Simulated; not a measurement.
According to plane-wave PAW r²SCAN, HfSi in the orthorhombic phase (Pnma; Hf on 4c, Si on 4c) relaxes to a = 6.863 Å, b = 3.775 Å, c = 5.226 Å. Its formation energy from the elements is -0.86 eV/atom, with no fitted shifts.

Electronic character: metallic (no gap).

Measured, for comparison: ΔH_f (eV/atom) -0.73 [room temperature; 298 K; as given in Amanda Wang, Ryan Kingsbury, Matthew McDermott et al., Scientific Reports (2021), doi:10.1038/s41598-021-94550-5] against -0.86. The calculation is for a static lattice.

The workflow started from a Materials Project entry (that database holds measured and hypothetical structures alike); the Crystallography Open Database files this formula in space group No. 62, but the cells were not matched. Whether it is the stable phase at ambient conditions was not checked. The r²SCAN relaxation kept the symmetry of its start; its stability against distortions is not shown here. The run is not spin-polarised. The references are the lowest solids computed at this level, not always the standard phases. Scalar-relativistic: spin–orbit coupling is off unless named, which matters more the heavier the elements.

Potentials: the earlier of the program's two PAW sets. The files were generated under PBE; for other functionals the program regenerates the frozen cores, and for LDA and PBEsol the local potential too.
